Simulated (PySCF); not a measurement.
# PBE0/def2-SVPD run of C2H2S (ethynethiol)

Aim: the vertical electron affinity of C2H2S (ethynethiol) at PBE0/def2-SVPD, from 2 runs. 

The results are computed with PySCF 2.14.0.

4 further runs of the same task are left out: 2 that didn't finish, 2 set aside as unsound or not needed.

## (1) The system as given

C2H2S: 5 atoms, total charge 0, spin state singlet. SMILES: `C#CS`. The coordinates come from a PBE0-D4/def2-TZVP relaxation.

Bond lengths: C1–C2 1.204 Å, C2–S3 1.679 Å, C1–H4 1.064 Å, S3–H5 1.346 Å. Angles: C1–C2–S3 175.2°, C2–C1–H4 179.3°, C2–S3–H5 96.7°.

## (2) The energy at PBE0/def2-SVPD

calc.py

```python
from pyscf import gto, dft

molecule = gto.Mole()
molecule.atom = '''
C     -2.261624    -0.646286     0.003590
C      0.001323    -0.422732     0.049322
S      3.172661    -0.373410     0.157603
H     -4.264734    -0.819007    -0.041196
H      3.446671     2.122351    -0.247554
'''
molecule.max_memory = 1860
molecule.basis = 'def2-svpd'
molecule.verbose = 3
molecule.unit = 'bohr'
molecule.build()

ks = dft.RKS(molecule)
ks.xc = 'pbe0'
ks.grids.level = 5
ks.conv_tol = 1e-10
ks.kernel()
if not ks.converged:
    ks = ks.newton().run(ks.mo_coeff, ks.mo_occ)

e_tot = ks.e_tot
print('E(%s) = %.9f' % ('PBE0', e_tot))
```

On the command line:

```sh
OMP_NUM_THREADS=1 python calc.py
```

The log of the run:

```text
converged SCF energy = -475.110181347573
E(PBE0) = -475.110181348
```

Run time: 14 s. Hardware: 1 thread of Arm Neoverse V1, shared host; peak memory 0.39 GiB.

## (3) The doublet anion

input.py

```python
from pyscf import gto, dft

mol = gto.Mole()
mol.atom = '''
C       -1.196800      -0.342000       0.001900
C        0.000700      -0.223700       0.026100
S        1.678900      -0.197600       0.083400
H       -2.256800      -0.433400      -0.021800
H        1.823900       1.123100      -0.131000
'''
mol.verbose = 4
mol.spin = 1
mol.charge = -1
mol.basis = 'def2-svpd'
mol.max_memory = 1860
mol.build()

mf = dft.UKS(mol)
mf.xc = 'pbe0'
mf.grids.level = 5
mf.conv_tol = 1e-10
mf.kernel()
if not mf.converged:
    mf = mf.newton().run(mf.mo_coeff, mf.mo_occ)

etot = mf.e_tot
print('E = %.10f Eh' % etot)
```

On the command line:

```sh
OMP_NUM_THREADS=1 python input.py
```

The log of the run:

```text
PySCF version 2.14.0

[INPUT] num. atoms = 5
[INPUT] num. electrons = 31
[INPUT] charge = -1
[INPUT] spin (= nelec alpha-beta = 2S) = 1
[INPUT] symmetry False subgroup None
[INPUT] Mole.unit = angstrom
[INPUT] Symbol           X                Y                Z      unit          X                Y                Z       unit  Magmom
[INPUT]  1 C     -1.196800000000  -0.342000000000   0.001900000000 AA   -2.261624225879  -0.646286334601   0.003590479637 Bohr   0.0
[INPUT]  2 C      0.000700000000  -0.223700000000   0.026100000000 AA    0.001322808287  -0.422731734065   0.049321851851 Bohr   0.0
[INPUT]  3 S      1.678900000000  -0.197600000000   0.083400000000 AA    3.172661190532  -0.373409882214   0.157603158789 Bohr   0.0
[INPUT]  4 H     -2.256800000000  -0.433400000000  -0.021800000000 AA   -4.264733917918  -0.819007302386  -0.041196029516 Bohr   0.0
[INPUT]  5 H      1.823900000000   1.123100000000  -0.131000000000 AA    3.446671478594   2.122351410499  -0.247554122318 Bohr   0.0

nuclear repulsion = 78.9993816132217
number of shells = 35
number of NR pGTOs = 125
number of NR cGTOs = 83
basis = def2-svpd
ecp = {}

******** <class 'pyscf.dft.uks.UKS'> ********
method = UKS
initial guess = minao
damping factor = 0
level_shift factor = 0
DIIS = <class 'pyscf.scf.diis.CDIIS'>
diis_start_cycle = 1
diis_space = 8
diis_damp = 0
SCF conv_tol = 1e-10
SCF conv_tol_grad = None
SCF max_cycles = 50
direct_scf = True
direct_scf_tol = 1e-13
number electrons alpha = 16  beta = 15
XC library pyscf.dft.libxc version 7.0.0
    S. Lehtola, C. Steigemann, M. J.T. Oliveira, and M. A.L. Marques.,  SoftwareX 7, 1–5 (2018)
XC functionals = pbe0
radial grids:
    Treutler-Ahlrichs [JCP 102, 346 (1995); DOI:10.1063/1.469408] (M4) radial grids

becke partition: Becke, JCP 88, 2547 (1988); DOI:10.1063/1.454033
pruning grids: <function nwchem_prune>
grids dens level: 5
symmetrized grids: False
atomic radii adjust function: <function treutler_atomic_radii_adjust>
small_rho_cutoff = 0
Set gradient conv threshold to 1e-05
tot grids = 176088
init E= -475.442156148352
[... the frontier-level lines of each cycle are left out ...]


cycle= 1 E= -474.961687598177  delta_E= 0.48  |g|= 0.349  |ddm|= 3.25
cycle= 2 E= -474.823824977216  delta_E= 0.138  |g|= 0.583  |ddm|= 6.25
cycle= 3 E= -475.05828374768  delta_E= -0.234  |g|= 0.0552  |ddm|= 7.13
cycle= 4 E= -475.060640546884  delta_E= -0.00236  |g|= 0.0559  |ddm|= 1.76
cycle= 5 E= -475.062951735369  delta_E= -0.00231  |g|= 0.0289  |ddm|= 2.24
cycle= 6 E= -475.063541284034  delta_E= -0.00059  |g|= 0.0144  |ddm|= 0.631
cycle= 7 E= -475.063986451525  delta_E= -0.000445  |g|= 0.00717  |ddm|= 1.42
cycle= 8 E= -475.064167026416  delta_E= -0.000181  |g|= 0.00292  |ddm|= 1.09
cycle= 9 E= -475.064217538556  delta_E= -5.05e-05  |g|= 0.00148  |ddm|= 0.557
cycle= 10 E= -475.064229058826  delta_E= -1.15e-05  |g|= 0.00085  |ddm|= 0.213
cycle= 11 E= -475.064234022951  delta_E= -4.96e-06  |g|= 0.000343  |ddm|= 0.183
cycle= 12 E= -475.064236122536  delta_E= -2.1e-06  |g|= 0.000291  |ddm|= 0.259
cycle= 13 E= -475.06423697985  delta_E= -8.57e-07  |g|= 9.04e-05  |ddm|= 0.179
cycle= 14 E= -475.06423706439  delta_E= -8.45e-08  |g|= 3.19e-05  |ddm|= 0.0704
cycle= 15 E= -475.064237072151  delta_E= -7.76e-09  |g|= 2.15e-05  |ddm|= 0.0216
cycle= 16 E= -475.064237074826  delta_E= -2.67e-09  |g|= 8.63e-06  |ddm|= 0.0101
cycle= 17 E= -475.064237075072  delta_E= -2.46e-10  |g|= 5.16e-06  |ddm|= 0.00163
cycle= 18 E= -475.064237075174  delta_E= -1.03e-10  |g|= 2.78e-06  |ddm|= 0.00176
cycle= 19 E= -475.064237075217  delta_E= -4.31e-11  |g|= 1.01e-06  |ddm|= 0.0013
Extra cycle  E= -475.064237075219  delta_E= -1.48e-12  |g|= 8.77e-07  |ddm|= 2.15e-05
converged SCF energy = -475.064237075219  <S^2> = 0.75133273  2S+1 = 2.0013323
E = -475.0642370752 Eh
```

Wall time 40 s (1 thread of Arm Neoverse V1, shared host); peak memory 0.41 GiB.

## (4) What came out

Level: PBE0/def2-SVPD.

```
                                         quantity          value
                      singlet C2H2S: total energy  -475.11018 Eh
                     singlet C2H2S: dipole moment         0.85 D
                       singlet C2H2S: HOMO energy       -7.02 eV
                       singlet C2H2S: LUMO energy       -0.34 eV
                     singlet C2H2S: HOMO–LUMO gap        6.68 eV
                      doublet anion: total energy  -475.06424 Eh
doublet anion: HOMO energy (highest over α and β)        2.72 eV
 doublet anion: LUMO energy (lowest over α and β)        4.33 eV
                              doublet anion: ⟨S²⟩          0.751
vertical electron affinity (to the doublet anion)      -1.250 eV
```

In words: The anion lies 1.25 eV (29 kcal/mol) above the neutral: the electron isn't bound at this level, and such a value depends on the basis. Mulliken charges (doublet anion) run from -1.81 on S3 to +1.79 on C2; in a basis this large or diffuse they mean little. The HOMO (doublet anion) lies at positive energy, 2.72 eV; only total energies tell whether the electron is bound.
